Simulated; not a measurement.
# BPH₃ (doublet): one geometry, many settings at a displaced geometry (v1)

Aim: run BPH₃ (doublet) at one geometry under a spread of methods and options, and see what each costs and gives.

Computed with an electronic-structure code, Gaussian basis. Level: the settings change from run to run.

17 further runs of the same task are left out: 10 that didn't finish, 7 set aside as unsound or not needed.

### Step 1. The system

The geometry is a PBE0/def2-TZVP stationary point (not a proven minimum) with its atoms shifted at random (size 0.040 Å).

5 atoms, charge 0, spin multiplicity 2.

Atoms are counted from 1 here; the program's logs count them from 0.

Bond lengths: B1–P2 1.830 Å, B1–H3 1.116 Å, P2–H4 1.394 Å, P2–H5 1.399 Å. Angles: P2–B1–H3 136.1°, B1–P2–H4 110.4°, B1–P2–H5 108.7°, H4–P2–H5 103.3°.

### Step 2. MRCISD+Q(relaxed)(3,3)/STO-3G

Contents of in.yaml:

```yaml
crystal:
  periodic: [false, false, false]
  atoms:
    - {symbol: B, position_ang: [0.102960, 0.170677, 1.335984]}
    - {symbol: P, position_ang: [-0.077831, -0.038912, -0.473097]}
    - {symbol: H, position_ang: [0.084097, -0.498190, 2.229335]}
    - {symbol: H, position_ang: [0.632917, -1.157789, -0.905215]}
    - {symbol: H, position_ang: [0.570398, 1.021087, -1.115518]}
basis:
  gaussian: {orbitals: STO-3G}
magnetization: {spin_polarized: false, initial_magnetization: 1}
hamiltonian: {pseudopotentials: {relativity: scalar}}
correlation: {method: fic_mrcisd_q_relaxed, electrons: valence, active_space: {window: {electrons: 3, orbitals: 3}, states: [{multiplicity: 2, weights: [1, 1, 0.5, 0.5]}], root: 3}}
```

On the command line:

```sh
$ dft run in.yaml --threads 1 --pin off --events-out ev --progress --plain --max-ram 2393MiB
```

Log, shortened:

```text
Functional definition: HF
  name "HF"
  cite "Fock, Z. Phys. 61, 126 (1930) doi:10.1007/BF01340294"
  parent pbe
[...]
282 factors; integrals over basis functions are off by at most 2.7e-8 eV
[...]
mean field -9892.72851039 eV, -363.5510672248 hartree, gradient 6.1e-6 eV, S^2 0.750000; 0 other end points of the search recorded, 0 dependent functions left out
reference -9892.72851039 eV, -363.5510672248 hartree; 12, 11 occupied and 5, 6 virtual orbitals, 282 factors
state -9892.64309473 eV, -363.5479282572 hartree
state -9890.54013763 eV, -363.4706460090 hartree
state -9886.60016085 eV, -363.3258545331 hartree
state -9886.03072620 eV, -363.3049281954 hartree
contracted CI cycle   1: correlation -0.00000000 eV, -0.0000000000 hartree, residual 9.76e0 eV
contracted CI cycle   2: correlation -2.26932118 eV, -0.0833960153 hartree, residual 2.11e0 eV
contracted CI cycle   3: correlation -2.38053006 eV, -0.0874828659 hartree, residual 5.11e-1 eV
contracted CI cycle   4: correlation -2.38695380 eV, -0.0877189343 hartree, residual 1.97e-1 eV
contracted CI cycle   5: correlation -2.38800243 eV, -0.0877574707 hartree, residual 6.45e-2 eV
contracted CI cycle   6: correlation -2.38811555 eV, -0.0877616276 hartree, residual 1.92e-2 eV
contracted CI cycle   7: correlation -2.38812482 eV, -0.0877619685 hartree, residual 6.62e-3 eV
contracted CI cycle   8: correlation -2.38812603 eV, -0.0877620128 hartree, residual 2.36e-3 eV
[...]
contracted CI cycle   1: correlation 0.00000000 eV, 0.0000000000 hartree, residual 9.93e0 eV
contracted CI cycle   2: correlation -2.62408931 eV, -0.0964335033 hartree, residual 2.41e0 eV
contracted CI cycle   3: correlation -2.79266714 eV, -0.1026286245 hartree, residual 9.62e-1 eV
contracted CI cycle   4: correlation -2.81878069 eV, -0.1035882797 hartree, residual 4.48e-1 eV
contracted CI cycle   5: correlation -2.82636432 eV, -0.1038669731 hartree, residual 2.37e-1 eV
contracted CI cycle   6: correlation -2.82758892 eV, -0.1039119762 hartree, residual 2.24e-1 eV
contracted CI cycle   7: correlation -2.83142350 eV, -0.1040528945 hartree, residual 7.29e-1 eV
contracted CI cycle   8: correlation -2.82837946 eV, -0.1039410282 hartree, residual 6.34e-2 eV
contracted CI cycle   9: correlation -2.82857332 eV, -0.1039481521 hartree, residual 5.34e-2 eV
contracted CI cycle  10: correlation -2.82867695 eV, -0.1039519607 hartree, residual 2.43e-2 eV
contracted CI cycle  11: correlation -2.82870704 eV, -0.1039530663 hartree, residual 1.47e-2 eV
contracted CI cycle  12: correlation -2.82870793 eV, -0.1039530991 hartree, residual 1.55e-2 eV
contracted CI cycle  13: correlation -2.82870672 eV, -0.1039530547 hartree, residual 2.11e-2 eV
contracted CI cycle  14: correlation -2.82871060 eV, -0.1039531972 hartree, residual 2.84e-3 eV
contracted CI cycle  15: correlation -2.82871082 eV, -0.1039532054 hartree, residual 1.54e-3 eV
contracted CI cycle  16: correlation -2.82871091 eV, -0.1039532086 hartree, residual 7.69e-4 eV
state -9886.03072620 eV, -363.3049281954 hartree; corrected -9889.18805517 eV, -363.4209578952 hartree
Total energy: -9889.18805517 eV, -363.4209578952 hartree
Relativity: scalar
```

It took 1.6 s on 1 thread of Intel Xeon at 2.50GHz, shared host.

From the report: 9 determinants; active occupations (of the averaged states) 1.65, 0.81, 0.54.

### Step 3. HF/STO-3G

in.yaml, as its differences from that of step 2:

```diff
@@ -11,3 +11,3 @@
 magnetization: {spin_polarized: false, initial_magnetization: 1}
-hamiltonian: {pseudopotentials: {relativity: scalar}}
-correlation: {method: fic_mrcisd_q_relaxed, electrons: valence, active_space: {window: {electrons: 3, orbitals: 3}, states: [{multiplicity: 2, weights: [1, 1, 0.5, 0.5]}], root: 3}}
+hamiltonian: {xc: hf, pseudopotentials: {relativity: scalar}}
+output: {orbitals: {seedname: orbitals}}
```

Launched as before.

Log:

```text
Functional definition: HF
  name "HF"
  cite "Fock, Z. Phys. 61, 126 (1930) doi:10.1007/BF01340294"
  parent pbe
  exchange = exact_x
  correlation = 0
197 factors; integrals over basis functions are off by at most 2.9e-5 eV
mean field evaluation 1: about -9891.7753 eV, gradient 9.1e0 eV
mean field evaluation 2: about -9891.7983 eV, gradient 9.1e0 eV
mean field evaluation 4: about -9892.7274 eV, gradient 3.6e-1 eV
mean field evaluation 8: about -9892.7284 eV, gradient 9.3e-6 eV
mean field -9892.72842861 eV, -363.5510642192 hartree, gradient 1.1e-5 eV, S^2 0.750000; 0 other end points of the search recorded, 0 dependent functions left out
reference -9892.72842861 eV, -363.5510642192 hartree; 12, 11 occupied and 5, 6 virtual orbitals, 197 factors
Total energy: -9892.72842861 eV, -363.5510642192 hartree
Relativity: scalar
```

Wall time 0.37 s (1 thread of Intel Xeon at 2.50GHz, shared host).

### Step 4. MRCISD+Q(1,2)/STO-3G

in.yaml, as its differences from that of step 3:

```diff
@@ -11,3 +11,3 @@
 magnetization: {spin_polarized: false, initial_magnetization: 1}
-hamiltonian: {xc: hf, pseudopotentials: {relativity: scalar}}
-output: {orbitals: {seedname: orbitals}}
+correlation: {method: fic_mrcisd_q, electrons: all, active_space: {window: {electrons: 1, orbitals: 2}}}
+scf: {lower_state_search: off}
```

The command is unchanged.

Log, shortened:

```text
Functional definition: HF
  name "HF"
  cite "Fock, Z. Phys. 61, 126 (1930) doi:10.1007/BF01340294"
  parent pbe
[...]
197 factors; integrals over basis functions are off by at most 2.9e-5 eV
[...]
mean field -9875.50980041 eV, -362.9182913041 hartree, gradient 5.4e-6 eV, S^2 0.750000; 0 other end points of the search recorded, 0 dependent functions left out
reference -9875.50980041 eV, -362.9182913041 hartree; 12, 11 occupied and 5, 6 virtual orbitals, 197 factors
state -9875.50980041 eV, -362.9182913041 hartree
contracted CI cycle   1: correlation 0.00000000 eV, 0.0000000000 hartree, residual 1.04e1 eV
contracted CI cycle   2: correlation -2.19079463 eV, -0.0805102178 hartree, residual 2.48e0 eV
contracted CI cycle   3: correlation -2.30550496 eV, -0.0847257444 hartree, residual 7.07e-1 eV
contracted CI cycle   4: correlation -2.31890503 eV, -0.0852181881 hartree, residual 2.56e-1 eV
contracted CI cycle   5: correlation -2.32053789 eV, -0.0852781947 hartree, residual 9.17e-2 eV
contracted CI cycle   6: correlation -2.32066302 eV, -0.0852827929 hartree, residual 2.82e-2 eV
contracted CI cycle   7: correlation -2.32067572 eV, -0.0852832599 hartree, residual 8.25e-3 eV
contracted CI cycle   8: correlation -2.32067676 eV, -0.0852832979 hartree, residual 2.19e-3 eV
state -9875.50980041 eV, -362.9182913041 hartree; corrected -9877.99232510 eV, -363.0095224036 hartree
WARN: 1 active orbitals are nearly empty or full. The corrections depend on them more than the energy does, and are more stable in an active space without them
Total energy: -9877.99232510 eV, -363.0095224036 hartree
Checks for a lower state left out: stability, starts, cluster_reference, orbital_swaps, neighbouring_geometries, increment
```

Run time: 0.85 s. Hardware: 1 thread of Intel Xeon at 2.50GHz, shared host.

From the report: 2 determinants; active occupations 1.00, 0.00. The report marks this result as in doubt.

### Step 5. HF/cc-pVDZ

in.yaml, as its differences from that of step 4:

```diff
@@ -9,5 +9,5 @@
 basis:
-  gaussian: {orbitals: STO-3G}
+  gaussian: {orbitals: cc-pVDZ}
 magnetization: {spin_polarized: false, initial_magnetization: 1}
-correlation: {method: fic_mrcisd_q, electrons: all, active_space: {window: {electrons: 1, orbitals: 2}}}
-scf: {lower_state_search: off}
+hamiltonian: {xc: hf}
+output: {forces: true, orbitals: {seedname: orbitals}}
```

Same command.

Log, shortened:

```text
Functional definition: HF
  name "HF"
  cite "Fock, Z. Phys. 61, 126 (1930) doi:10.1007/BF01340294"
  parent pbe
[...]
451 factors; integrals over basis functions are off by at most 1.1e-3 eV
[...]
mean field -9988.84210043 eV, -367.0831765105 hartree, gradient 3.4e-5 eV, S^2 0.750000; 0 other end points of the search recorded, 0 dependent functions left out
[...]
reference -9988.84210043 eV, -367.0831765105 hartree; 12, 11 occupied and 35, 36 virtual orbitals, 451 factors
Total energy: -9988.84210043 eV, -367.0831765105 hartree
Atom 0 at     0.102960     0.170677     1.335984 Å, force     0.220921     1.756760    -1.217741 eV/Å
Atom 1 at    -0.077831    -0.038912    -0.473097 Å, force    -0.708234    -0.061532    -0.479743 eV/Å
Atom 2 at     0.084097    -0.498190     2.229335 Å, force    -0.043239    -1.535646     1.780506 eV/Å
Atom 3 at     0.632917    -1.157789    -0.905215 Å, force     0.311282    -0.243068    -0.110386 eV/Å
Atom 4 at     0.570398     1.021087    -1.115518 Å, force     0.219270     0.083486     0.027364 eV/Å
Dipole moment:     0.166884    -0.088141    -0.067043 e Å
```

Run time: 1.5 s. Hardware: 1 thread of Intel Xeon at 2.50GHz, shared host.

### Step 6. CISD/cc-pVDZ

in.yaml, as its differences from that of step 5:

```diff
@@ -11,3 +11,4 @@
 magnetization: {spin_polarized: false, initial_magnetization: 1}
-hamiltonian: {xc: hf}
-output: {forces: true, orbitals: {seedname: orbitals}}
+correlation: {active_space: {ras: {orbitals: [5, 1, 35], electrons: 11, max_holes: 2, max_particles: 2}, fixed_orbitals: true}}
+accuracy: high
+output: {forces: true}
```

The command is unchanged.

Log, shortened:

```text
Functional definition: HF
  name "HF"
  cite "Fock, Z. Phys. 61, 126 (1930) doi:10.1007/BF01340294"
  parent pbe
[...]
1048 factors; integrals over basis functions are off by at most 3.3e-9 eV
[...]
mean field -9988.84212137 eV, -367.0831772801 hartree, gradient 1.7e-8 eV, S^2 0.750000; 0 other end points of the search recorded, 0 dependent functions left out
reference -9988.84212137 eV, -367.0831772801 hartree; 12, 11 occupied and 35, 36 virtual orbitals, 1048 factors
state -9994.50335445 eV, -367.2912237582 hartree
[...]
Total energy: -9994.50335445 eV, -367.2912237582 hartree
Atom 0 at     0.102960     0.170677     1.335984 Å, force     0.193629     1.717866    -1.691906 eV/Å
Atom 1 at    -0.077831    -0.038912    -0.473097 Å, force    -0.720306     0.048551    -0.034245 eV/Å
Atom 2 at     0.084097    -0.498190     2.229335 Å, force    -0.075307    -1.584349     1.982732 eV/Å
Atom 3 at     0.632917    -1.157789    -0.905215 Å, force     0.366668    -0.346373    -0.187018 eV/Å
Atom 4 at     0.570398     1.021087    -1.115518 Å, force     0.235316     0.164305    -0.069563 eV/Å
Dipole moment:     0.144422    -0.096988    -0.135242 e Å
```

Run time: 20 s. Hardware: 1 thread of Intel Xeon at 2.50GHz, shared host.

From the report: 80,541 determinants.

### Step 7. The runs in one table

Where basis and cores are those of an earlier UCCSDT(Q)/cc-pVDZ run (-9995.2127 eV), and the state is the same kind, the miss against it is given. † marks a result that the program doubts.

```
                                                                       level         correlated  functions  energy (eV)  from UCCSDT(Q) (meV)    time
MRCISD+Q(relaxed)(3,3)/STO-3G (excited root 3 of an average, relativity set)            valence         17   -9889.1881                         1.6 s
                                                  HF/STO-3G (relativity set)                            17   -9892.7284                        0.37 s
                                                      MRCISD+Q(1,2)/STO-3G †                all         17   -9877.9923                        0.85 s
                                                                  HF/cc-pVDZ                            47   -9988.8421                6370.6   1.5 s
                                                                CISD/cc-pVDZ  outside noble gas         47   -9994.5034                 709.3    20 s
```

### Step 8. Summary of results

```
quantity                               value
    runs                                   5
quickest  HF/STO-3G (relativity set), 0.37 s
 slowest                  CISD/cc-pVDZ, 20 s
```

Total energies in different bases, with other cores or another treatment of relativity can't be set against each other. CISD/cc-pVDZ took 53 times as long as HF/STO-3G (relativity set); the jobs differ in more than the method. Hartree-Fock, CASSCF and CASCI lack dynamic correlation by design.
